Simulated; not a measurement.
# PF2 (doublet): PBE, BLYP, r2SCAN, B97M-V, PBE0, B3LYP, wB97M-V, B2PLYP over vertical spin and charge gaps, def2-QZVPP

Aim: run PF2 (doublet) with these functionals over vertical spin and charge gaps, and hold them against the top wave-function level at the same points.

Method: def2-QZVPP, all electrons in the functionals, frozen cores in the correlation of double hybrids and RPA; program: unnamed code, Gaussian basis.

Plan: PBE, BLYP, r2SCAN, B97M-V, PBE0, B3LYP, wB97M-V, B2PLYP, at charge 0, doublet; charge 0, quartet; charge 1, singlet; charge 1, triplet.

2 further runs of the same task are left out: 2 set aside as unsound or not needed.

### Step 1. What is computed

The geometry is a PBE0/def2-TZVP stationary point (not a proven minimum).

3 atoms, charge 0, spin multiplicity 2.

Atoms are counted from 1 here; the program's logs count them from 0.

Bond lengths: F1–P2 1.584 Å, P2–F3 1.584 Å. Angles: F1–P2–F3 98.7°.

No dispersion term is added; B97M-V, wB97M-V hold VV10 nonlocal correlation. B3LYP takes the VWN-RPA correlation.

The geometry shown and the zero of energy belong to the point charge 0, doublet. The yardstick, UCCSD(T), and other wave-function levels (R restricted, U unrestricted, valence and pair active spaces) come from earlier runs.

### Step 2. PBE, charge 0, doublet

Contents of in.yaml:

```yaml
crystal:
  periodic: [false, false, false]
  atoms:
    - {symbol: F, position_ang: [0.000000, -0.463276, 1.202212]}
    - {symbol: P, position_ang: [0.000000, 0.568321, 0.000000]}
    - {symbol: F, position_ang: [0.000000, -0.463276, -1.202212]}
basis:
  gaussian: {orbitals: "def2-QZVPP.json"}
magnetization: {spin_polarized: true, initial_magnetization: 1}
hamiltonian: {xc: {name: PBE}}
output: {orbitals: {seedname: orbitals}}
```

Run with:

```console
> dft run in.yaml --threads 2 --pin off --events-out ev --progress --plain --max-ram 23808MiB --backend cuda --devices 0, --max-vram 18GiB
```

Standard output (excerpt; [...] marks lines left out):

```text
Functional definition: PBE
  name "PBE"
  cite "Perdew, Burke & Ernzerhof, Phys. Rev. Lett. 77, 3865 (1996) doi:10.1103/PhysRevLett.77.3865"
  parent pbe
[...]
716 factors; their error is unknown
[...]
mean field -14717.32089152 eV, -540.8515670051 hartree, gradient 2.2e-5 eV, S^2 0.755409; 0 other end points of the search recorded, 0 dependent functions left out
reference -14717.32092216 eV, -540.8515681311 hartree; 17, 16 occupied and 167, 168 virtual orbitals, 716 factors
Total energy: -14717.32092216 eV, -540.8515681311 hartree
```

Wall time 1.4 s (1 × H100 (card shared with other runs) with 2 threads of AMD EPYC 7R13, shared host); peak host memory 0.79 GiB.

From the report: ⟨S²⟩ of the determinant 0.755 (pure doublet: 0.75).

### Step 3. PBE, charge 0, quartet

in.yaml: that of step 2 with these lines changed.

```diff
@@ -8,3 +8,3 @@
   gaussian: {orbitals: "def2-QZVPP.json"}
-magnetization: {spin_polarized: true, initial_magnetization: 1}
+magnetization: {spin_polarized: true, initial_magnetization: 3}
 hamiltonian: {xc: {name: PBE}}
```

Launched as before.

Standard output (excerpt; [...] marks lines left out):

```text
Functional definition: PBE
  name "PBE"
  cite "Perdew, Burke & Ernzerhof, Phys. Rev. Lett. 77, 3865 (1996) doi:10.1103/PhysRevLett.77.3865"
  parent pbe
[...]
716 factors; their error is unknown
[...]
mean field -14711.15986927 eV, -540.6251536132 hartree, gradient 1.8e-5 eV, S^2 3.752532; 3 other end points of the search recorded, 0 dependent functions left out
reference -14711.15990602 eV, -540.6251549638 hartree; 18, 15 occupied and 166, 169 virtual orbitals, 716 factors
Total energy: -14711.15990602 eV, -540.6251549638 hartree
```

Run time: 1.5 s. Hardware: 1 × H100 (card shared with other runs) with 2 threads of AMD EPYC 7R13, shared host; peak host memory 0.79 GiB.

From the report: ⟨S²⟩ of the determinant 3.753 (pure quartet: 3.75).

From charge 0, doublet: +142.1 kcal/mol.

### Step 4. PBE, charge 1, singlet

in.yaml: that of step 3 with these lines changed.

```diff
@@ -8,3 +8,3 @@
   gaussian: {orbitals: "def2-QZVPP.json"}
-magnetization: {spin_polarized: true, initial_magnetization: 3}
+total_charge: 1
 hamiltonian: {xc: {name: PBE}}
```

The command is unchanged.

Standard output (excerpt; [...] marks lines left out):

```text
Functional definition: PBE
  name "PBE"
  cite "Perdew, Burke & Ernzerhof, Phys. Rev. Lett. 77, 3865 (1996) doi:10.1103/PhysRevLett.77.3865"
  parent pbe
[...]
716 factors; their error is unknown
[...]
mean field -14708.33531413 eV, -540.5213531264 hartree, gradient 1.7e-5 eV, S^2 0.000000; 0 other end points of the search recorded, 0 dependent functions left out
reference -14708.33534023 eV, -540.5213540856 hartree; 16, 16 occupied and 168, 168 virtual orbitals, 716 factors
Total energy: -14708.33534023 eV, -540.5213540856 hartree
```

It took 1.2 s on 1 × H100 (card shared with other runs) with 2 threads of AMD EPYC 7R13, shared host; peak host memory 0.77 GiB.

From charge 0, doublet: +207.2 kcal/mol.

### Step 5. PBE, charge 1, triplet

in.yaml: that of step 4 with these lines changed.

```diff
@@ -9,2 +9,3 @@
 total_charge: 1
+magnetization: {spin_polarized: true, initial_magnetization: 2}
 hamiltonian: {xc: {name: PBE}}
```

Same command.

Standard output (excerpt; [...] marks lines left out):

```text
Functional definition: PBE
  name "PBE"
  cite "Perdew, Burke & Ernzerhof, Phys. Rev. Lett. 77, 3865 (1996) doi:10.1103/PhysRevLett.77.3865"
  parent pbe
[...]
716 factors; their error is unknown
[...]
mean field -14704.60435866 eV, -540.3842430420 hartree, gradient 1.9e-5 eV, S^2 2.002551; 3 other end points of the search recorded, 0 dependent functions left out
reference -14704.60439018 eV, -540.3842442003 hartree; 17, 15 occupied and 167, 169 virtual orbitals, 716 factors
Total energy: -14704.60439018 eV, -540.3842442003 hartree
```

Run time: 1.7 s. Hardware: 1 × H100 (card shared with other runs) with 2 threads of AMD EPYC 7R13, shared host; peak host memory 0.79 GiB.

From the report: ⟨S²⟩ of the determinant 2.003 (pure triplet: 2.00).

From charge 0, doublet: +293.3 kcal/mol.

### Step 6. BLYP, charge 0, doublet

in.yaml: that of step 5 with these lines changed.

```diff
@@ -8,5 +8,3 @@
   gaussian: {orbitals: "def2-QZVPP.json"}
-total_charge: 1
-magnetization: {spin_polarized: true, initial_magnetization: 2}
-hamiltonian: {xc: {name: PBE}}
-output: {orbitals: {seedname: orbitals}}
+magnetization: {spin_polarized: true, initial_magnetization: 1}
+hamiltonian: {xc: {name: BLYP}}
```

The command is unchanged.

Standard output (excerpt; [...] marks lines left out):

```text
Functional definition: BLYP
  name "BLYP"
  cite "Becke, Phys. Rev. A 38, 3098 (1988) doi:10.1103/PhysRevA.38.3098"
  cite "Lee, Yang & Parr, Phys. Rev. B 37, 785 (1988) doi:10.1103/PhysRevB.37.785"
[...]
716 factors; their error is unknown
[...]
mean field -14726.54750304 eV, -541.1906387242 hartree, gradient 1.7e-5 eV, S^2 0.754307; 0 other end points of the search recorded, 0 dependent functions left out
reference -14726.54774472 eV, -541.1906476059 hartree; 17, 16 occupied and 167, 168 virtual orbitals, 716 factors
Total energy: -14726.54774472 eV, -541.1906476059 hartree
```

It took 1.3 s on 1 × H100 (card shared with other runs) with 2 threads of AMD EPYC 7R13, shared host; peak host memory 0.79 GiB.

From the report: ⟨S²⟩ of the determinant 0.754 (pure doublet: 0.75).

### Step 7. BLYP, charge 0, quartet

in.yaml: that of step 6 with these lines changed.

```diff
@@ -8,3 +8,3 @@
   gaussian: {orbitals: "def2-QZVPP.json"}
-magnetization: {spin_polarized: true, initial_magnetization: 1}
+magnetization: {spin_polarized: true, initial_magnetization: 3}
 hamiltonian: {xc: {name: BLYP}}
```

Same command.

Standard output (excerpt; [...] marks lines left out):

```text
Functional definition: BLYP
  name "BLYP"
  cite "Becke, Phys. Rev. A 38, 3098 (1988) doi:10.1103/PhysRevA.38.3098"
  cite "Lee, Yang & Parr, Phys. Rev. B 37, 785 (1988) doi:10.1103/PhysRevB.37.785"
[...]
716 factors; their error is unknown
[...]
mean field -14720.11705533 eV, -540.9543241298 hartree, gradient 9.7e-6 eV, S^2 3.752403; 3 other end points of the search recorded, 0 dependent functions left out
reference -14720.11732453 eV, -540.9543340226 hartree; 18, 15 occupied and 166, 169 virtual orbitals, 716 factors
Total energy: -14720.11732453 eV, -540.9543340226 hartree
```

Run time: 1.5 s. Hardware: 1 × H100 (card shared with other runs) with 2 threads of AMD EPYC 7R13, shared host; peak host memory 0.79 GiB.

From the report: ⟨S²⟩ of the determinant 3.752 (pure quartet: 3.75).

From charge 0, doublet: +148.3 kcal/mol.

### Step 8. BLYP, charge 1, singlet

in.yaml: that of step 7 with these lines changed.

```diff
@@ -8,3 +8,3 @@
   gaussian: {orbitals: "def2-QZVPP.json"}
-magnetization: {spin_polarized: true, initial_magnetization: 3}
+total_charge: 1
 hamiltonian: {xc: {name: BLYP}}
```

Launched as before.

Standard output (excerpt; [...] marks lines left out):

```text
Functional definition: BLYP
  name "BLYP"
  cite "Becke, Phys. Rev. A 38, 3098 (1988) doi:10.1103/PhysRevA.38.3098"
  cite "Lee, Yang & Parr, Phys. Rev. B 37, 785 (1988) doi:10.1103/PhysRevB.37.785"
[...]
716 factors; their error is unknown
[...]
mean field -14717.69946793 eV, -540.8654794316 hartree, gradient 4.4e-5 eV, S^2 0.000000; 0 other end points of the search recorded, 0 dependent functions left out
reference -14717.69970211 eV, -540.8654880374 hartree; 16, 16 occupied and 168, 168 virtual orbitals, 716 factors
Total energy: -14717.69970211 eV, -540.8654880374 hartree
```

Wall time 1.1 s (1 × H100 (card shared with other runs) with 2 threads of AMD EPYC 7R13, shared host); peak host memory 0.77 GiB.

From charge 0, doublet: +204.0 kcal/mol.

### Step 9. BLYP, charge 1, triplet

in.yaml: that of step 8 with these lines changed.

```diff
@@ -9,2 +9,3 @@
 total_charge: 1
+magnetization: {spin_polarized: true, initial_magnetization: 2}
 hamiltonian: {xc: {name: BLYP}}
```

Launched as before.

Standard output (excerpt; [...] marks lines left out):

```text
Functional definition: BLYP
  name "BLYP"
  cite "Becke, Phys. Rev. A 38, 3098 (1988) doi:10.1103/PhysRevA.38.3098"
  cite "Lee, Yang & Parr, Phys. Rev. B 37, 785 (1988) doi:10.1103/PhysRevB.37.785"
[...]
716 factors; their error is unknown
[...]
mean field -14713.83328428 eV, -540.7233998029 hartree, gradient 5.7e-5 eV, S^2 2.002430; 3 other end points of the search recorded, 0 dependent functions left out
reference -14713.83352832 eV, -540.7234087713 hartree; 17, 15 occupied and 167, 169 virtual orbitals, 716 factors
Total energy: -14713.83352832 eV, -540.7234087713 hartree
```

Run time: 1.9 s. Hardware: 1 × H100 (card shared with other runs) with 2 threads of AMD EPYC 7R13, shared host; peak host memory 0.79 GiB.

From the report: ⟨S²⟩ of the determinant 2.002 (pure triplet: 2.00).

From charge 0, doublet: +293.2 kcal/mol.

### Step 10. r2SCAN, charge 0, doublet

in.yaml: that of step 9 with these lines changed.

```diff
@@ -8,4 +8,3 @@
   gaussian: {orbitals: "def2-QZVPP.json"}
-total_charge: 1
-magnetization: {spin_polarized: true, initial_magnetization: 2}
-hamiltonian: {xc: {name: BLYP}}
+magnetization: {spin_polarized: true, initial_magnetization: 1}
+hamiltonian: {xc: {name: r2SCAN}}
```

Same command.

Standard output (excerpt; [...] marks lines left out):

```text
Functional definition: r2SCAN
  name "r2SCAN"
  cite "Furness, Kaplan, Ning, Perdew & Sun, J. Phys. Chem. Lett. 11, 8208 (2020) doi:10.1021/acs.jpclett.0c02405"
  cite "Furness, Kaplan, Ning, Perdew & Sun, J. Phys. Chem. Lett. 11, 9248 (2020) doi:10.1021/acs.jpclett.0c03077"
  parent r2scan
[...]
716 factors; their error is unknown
[...]
mean field -14723.65262636 eV, -541.0842539686 hartree, gradient 3.8e-5 eV, S^2 0.762481; 0 other end points of the search recorded, 0 dependent functions left out
reference -14723.65263692 eV, -541.0842543567 hartree; 17, 16 occupied and 167, 168 virtual orbitals, 716 factors
Total energy: -14723.65263692 eV, -541.0842543567 hartree
```

Run time: 1.4 s. Hardware: 1 × H100 (card shared with other runs) with 2 threads of AMD EPYC 7R13, shared host; peak host memory 0.81 GiB.

From the report: ⟨S²⟩ of the determinant 0.762 (pure doublet: 0.75).

### Step 11. r2SCAN, charge 0, quartet

in.yaml: that of step 10 with these lines changed.

```diff
@@ -8,3 +8,3 @@
   gaussian: {orbitals: "def2-QZVPP.json"}
-magnetization: {spin_polarized: true, initial_magnetization: 1}
+magnetization: {spin_polarized: true, initial_magnetization: 3}
 hamiltonian: {xc: {name: r2SCAN}}
```

The command is unchanged.

Standard output (excerpt; [...] marks lines left out):

```text
Functional definition: r2SCAN
  name "r2SCAN"
  cite "Furness, Kaplan, Ning, Perdew & Sun, J. Phys. Chem. Lett. 11, 8208 (2020) doi:10.1021/acs.jpclett.0c02405"
  cite "Furness, Kaplan, Ning, Perdew & Sun, J. Phys. Chem. Lett. 11, 9248 (2020) doi:10.1021/acs.jpclett.0c03077"
  parent r2scan
[...]
716 factors; their error is unknown
[...]
mean field -14717.68201522 eV, -540.8648380560 hartree, gradient 3.8e-5 eV, S^2 3.755150; 0 other end points of the search recorded, 0 dependent functions left out
reference -14717.68202771 eV, -540.8648385152 hartree; 18, 15 occupied and 166, 169 virtual orbitals, 716 factors
Total energy: -14717.68202771 eV, -540.8648385152 hartree
```

It took 1.4 s on 1 × H100 (card shared with other runs) with 2 threads of AMD EPYC 7R13, shared host; peak host memory 0.81 GiB.

From the report: ⟨S²⟩ of the determinant 3.755 (pure quartet: 3.75).

From charge 0, doublet: +137.7 kcal/mol.

### Step 12. r2SCAN, charge 1, singlet

in.yaml: that of step 11 with these lines changed.

```diff
@@ -8,3 +8,3 @@
   gaussian: {orbitals: "def2-QZVPP.json"}
-magnetization: {spin_polarized: true, initial_magnetization: 3}
+total_charge: 1
 hamiltonian: {xc: {name: r2SCAN}}
```

Same command.

Standard output (excerpt; [...] marks lines left out):

```text
Functional definition: r2SCAN
  name "r2SCAN"
  cite "Furness, Kaplan, Ning, Perdew & Sun, J. Phys. Chem. Lett. 11, 8208 (2020) doi:10.1021/acs.jpclett.0c02405"
  cite "Furness, Kaplan, Ning, Perdew & Sun, J. Phys. Chem. Lett. 11, 9248 (2020) doi:10.1021/acs.jpclett.0c03077"
  parent r2scan
[...]
716 factors; their error is unknown
[...]
mean field -14714.43749199 eV, -540.7456040267 hartree, gradient 3.8e-5 eV, S^2 0.000000; 0 other end points of the search recorded, 0 dependent functions left out
reference -14714.43749908 eV, -540.7456042873 hartree; 16, 16 occupied and 168, 168 virtual orbitals, 716 factors
Total energy: -14714.43749908 eV, -540.7456042873 hartree
```

Run time: 1.3 s. Hardware: 1 × H100 (card shared with other runs) with 2 threads of AMD EPYC 7R13, shared host; peak host memory 0.77 GiB.

From charge 0, doublet: +212.5 kcal/mol.

### Step 13. r2SCAN, charge 1, triplet

in.yaml: that of step 12 with these lines changed.

```diff
@@ -9,2 +9,3 @@
 total_charge: 1
+magnetization: {spin_polarized: true, initial_magnetization: 2}
 hamiltonian: {xc: {name: r2SCAN}}
```

The command is unchanged.

Standard output (excerpt; [...] marks lines left out):

```text
Functional definition: r2SCAN
  name "r2SCAN"
  cite "Furness, Kaplan, Ning, Perdew & Sun, J. Phys. Chem. Lett. 11, 8208 (2020) doi:10.1021/acs.jpclett.0c02405"
  cite "Furness, Kaplan, Ning, Perdew & Sun, J. Phys. Chem. Lett. 11, 9248 (2020) doi:10.1021/acs.jpclett.0c03077"
  parent r2scan
[...]
716 factors; their error is unknown
[...]
mean field -14710.96560500 eV, -540.6180145333 hartree, gradient 4.6e-5 eV, S^2 2.005962; 0 other end points of the search recorded, 0 dependent functions left out
reference -14710.96561522 eV, -540.6180149086 hartree; 17, 15 occupied and 167, 169 virtual orbitals, 716 factors
Total energy: -14710.96561522 eV, -540.6180149086 hartree
```

Run time: 1.6 s. Hardware: 1 × H100 (card shared with other runs) with 2 threads of AMD EPYC 7R13, shared host; peak host memory 0.81 GiB.

From the report: ⟨S²⟩ of the determinant 2.006 (pure triplet: 2.00).

From charge 0, doublet: +292.6 kcal/mol.

[end of part 1 of 3]
